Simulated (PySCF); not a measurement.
Level of theory: CAM-B3LYP-D3(BJ)/def2-TZVP in PySCF 2.14.0.

```python
import json, numpy as np
from pyscf import gto, dft
from fastk import lowrank_exchange
atoms = """
N     -0.001293     0.422392    -0.000001
H     -0.806333    -0.213666     0.000003
H      0.807627    -0.208726    -0.000003
"""
def scf(charge, spin, dm0=None):
    mol = gto.M(atom=atoms, basis='def2-tzvp', ecp={}, charge=charge, spin=spin, verbose=4, max_memory=3780)
    mf = dft.KS(mol, xc='cam-b3lyp').density_fit(auxbasis="def2-universal-jkfit")
    mf.disp = 'd3bj'
    mf.grids.level = 3
    mf.conv_tol = 1e-8
    mf.max_cycle = 60
    mf.kernel(dm0)
    if not mf.converged:
        mf = mf.newton().run(mf.mo_coeff, mf.mo_occ).undo_soscf()
    return mf
mf = scf(0, 1)
lowrank_exchange(mf)  # same exchange matrices as the stock routine, built faster for response steps
mo, _, stable, _ = mf.stability(return_status=True)
if not stable:
    mf.kernel(mf.make_rdm1(mo, mf.mo_occ))
e, occ = np.ravel(mf.mo_energy), np.ravel(mf.mo_occ)
ev = 27.211386245988
occupied, empty = np.sort(e[occ > 0]) * ev, np.sort(e[occ == 0]) * ev
print("highest occupied levels (eV):", np.round(occupied[-6:], 3))
print("lowest empty levels (eV):", np.round(empty[:6], 3))
res = dict(converged=bool(mf.converged), energy=mf.e_tot, dispersion=float(mf.get_dispersion()) if mf.do_disp() else 0.0, nlc=bool(mf.do_nlc()), nao=mf.mol.nao, cycles=mf.cycles,
           occupied=occupied[-8:].tolist(), empty=empty[:8].tolist(), dipole=mf.dip_moment().tolist(), s2=float(mf.spin_square()[0]),
           mulliken=mf.mulliken_pop(verbose=3)[1].tolist(), meta_lowdin=mf.mulliken_meta(verbose=3)[1].tolist())
res["spin_pop"] = mf.mulliken_spin_pop(verbose=3)[1].tolist()
json.dump(res, open("result.json", "w"))
```

Output (fastk is a local helper that only speeds up exchange builds; the second block of atomic charges is the meta-Löwdin one):

```
nuclear repulsion = 7.5486688951185
number of shells = 19
number of NR pGTOs = 62
number of NR cGTOs = 43
basis = def2-tzvp
ecp = {}

******** <class 'pyscf.df.df_jk.DFUKS'> ********
method = DFUKS
initial guess = minao
damping factor = 0
level_shift factor = 0
DIIS = <class 'pyscf.scf.diis.CDIIS'>
diis_start_cycle = 1
diis_space = 8
diis_damp = 0
SCF conv_tol = 1e-08
SCF conv_tol_grad = None
SCF max_cycles = 60
direct_scf = False
number electrons alpha = 5  beta = 4
XC library pyscf.dft.libxc version 7.1.2
    S. Lehtola, C. Steigemann, M. J. T. Oliveira, and M. A. L. Marques,  SoftwareX 7, 1–5 (2018)
XC functionals = cam-b3lyp
    T. Yanai, D. P. Tew, and N. C. Handy,  Chem. Phys. Lett. 393, 51 (2004)
radial grids:
    Treutler-Ahlrichs [JCP 102, 346 (1995); DOI:10.1063/1.469408] (M4) radial grids

becke partition: Becke, JCP 88, 2547 (1988); DOI:10.1063/1.454033
grids dens level: 3
symmetrized grids: False
small_rho_cutoff = 0
tot grids = 33520
******** <class 'pyscf.df.df.DF'> ********
auxbasis = def2-universal-jkfit
Create RSH-DF object <pyscf.df.df.DF object at 0xed246006990> for omega=0.33
******** <class 'pyscf.df.df.DF'> ********
auxbasis = auxmol.basis = def2-universal-jkfit
Calc dispersion correction with DFTD3.
Parameters: xc=cam-b3lyp, version=d3bj, atm=False
init E= -55.6697395881791
  alpha nocc = 5  HOMO = -0.265889934761141  LUMO = 0.0519222247572237
  beta  nocc = 4  HOMO = -0.356196600191307  LUMO = -0.265889934761145

WARN: HOMO -0.265889934761141 >= LUMO -0.265889934761145

cycle= 1 E= -55.8652299729751  delta_E= -0.195  |g|= 0.142  |ddm|= 0.744
  alpha nocc = 5  HOMO = -0.368192044350484  LUMO = 0.0667317170975856
  beta  nocc = 4  HOMO = -0.349688729125919  LUMO = -0.0487739323048828
  HOMO = -0.349688729126  LUMO = -0.0487739323049  gap/eV = 8.18831
cycle= 2 E= -55.87326313863  delta_E= -0.00803  |g|= 0.0744  |ddm|= 0.14
  alpha nocc = 5  HOMO = -0.396974243785385  LUMO = 0.0683293269188212
  beta  nocc = 4  HOMO = -0.383175428700209  LUMO = -0.0688330027872297
  HOMO = -0.3831754287  LUMO = -0.0688330027872  gap/eV = 8.55369
cycle= 3 E= -55.8753210499418  delta_E= -0.00206  |g|= 0.0264  |ddm|= 0.0533
  alpha nocc = 5  HOMO = -0.387750755758003  LUMO = 0.0712723124404242
  beta  nocc = 4  HOMO = -0.374132818846707  LUMO = -0.0576355931363253
  HOMO = -0.374132818847  LUMO = -0.0576355931363  gap/eV = 8.61233
cycle= 4 E= -55.8756142904982  delta_E= -0.000293  |g|= 0.00482  |ddm|= 0.0175
  alpha nocc = 5  HOMO = -0.390064555503504  LUMO = 0.0709383021608865
  beta  nocc = 4  HOMO = -0.374571909655653  LUMO = -0.0578974289557976
  HOMO = -0.374571909656  LUMO = -0.0578974289558  gap/eV = 8.61715
cycle= 5 E= -55.8756350703327  delta_E= -2.08e-05  |g|= 0.00118  |ddm|= 0.0053
  alpha nocc = 5  HOMO = -0.390163841128696  LUMO = 0.0709898287193695
  beta  nocc = 4  HOMO = -0.374197846899989  LUMO = -0.0575983986623925
  HOMO = -0.3741978469  LUMO = -0.0575983986624  gap/eV = 8.61511
cycle= 6 E= -55.8756373042808  delta_E= -2.23e-06  |g|= 0.000274  |ddm|= 0.00217
  alpha nocc = 5  HOMO = -0.390202814866345  LUMO = 0.0709943356120704
  beta  nocc = 4  HOMO = -0.374180504334298  LUMO = -0.057619749329735
  HOMO = -0.374180504334  LUMO = -0.0576197493297  gap/eV = 8.61406
cycle= 7 E= -55.8756374418193  delta_E= -1.38e-07  |g|= 4.97e-05  |ddm|= 0.000665
  alpha nocc = 5  HOMO = -0.390192474199686  LUMO = 0.070994678736124
  beta  nocc = 4  HOMO = -0.374171037745548  LUMO = -0.0576186089439865
  HOMO = -0.374171037746  LUMO = -0.057618608944  gap/eV = 8.61383
cycle= 8 E= -55.8756374473722  delta_E= -5.55e-09  |g|= 8.08e-06  |ddm|= 0.000172
  alpha nocc = 5  HOMO = -0.390193670574276  LUMO = 0.0709944916671397
  beta  nocc = 4  HOMO = -0.374172232917484  LUMO = -0.0576200874716406
  HOMO = -0.374172232917  LUMO = -0.0576200874716  gap/eV = 8.61382
Extra cycle  E= -55.8756374474815  delta_E= -1.09e-10  |g|= 3.85e-06  |ddm|= 1.68e-05
converged SCF energy = -55.8756374474815  <S^2> = 0.75310855  2S+1 = 2.0031061
uhf_internal: lowest eigs of H = [0.15236562 0.46177598 0.53700388]
<class 'pyscf.df.df_jk.DFUKS'> wavefunction is stable in the internal stability analysis
highest occupied levels (eV): [-24.02  -14.859 -14.463 -10.87  -10.618 -10.182]
lowest empty levels (eV): [-1.568  1.789  1.932  3.713  3.808  9.638]
Calc dispersion correction with DFTD3.
Parameters: xc=cam-b3lyp, version=d3bj, atm=False
Dipole moment(X, Y, Z, Debye):  0.00607, -1.98259,  0.00000
 ** Mulliken atomic charges   ( Nelec_alpha | Nelec_beta ) **
charge of  0N =     -0.43767  (     4.24680      3.19087 )
charge of  1H =      0.21884  (     0.37660      0.40456 )
charge of  2H =      0.21884  (     0.37660      0.40456 )
 ** Mulliken pop alpha/beta on meta-lowdin orthogonal AOs **
 ** Mulliken atomic charges   ( Nelec_alpha | Nelec_beta ) **
charge of  0N =     -0.43950  (     4.24502      3.19448 )
charge of  1H =      0.21975  (     0.37749      0.40276 )
charge of  2H =      0.21975  (     0.37749      0.40276 )
 ** Mulliken Spin Density (per atom)  **
spin density of  0 N =      1.05592
spin density of  1 H =     -0.02796
spin density of  2 H =     -0.02796
```

Cost: around 9 core-seconds (rough).
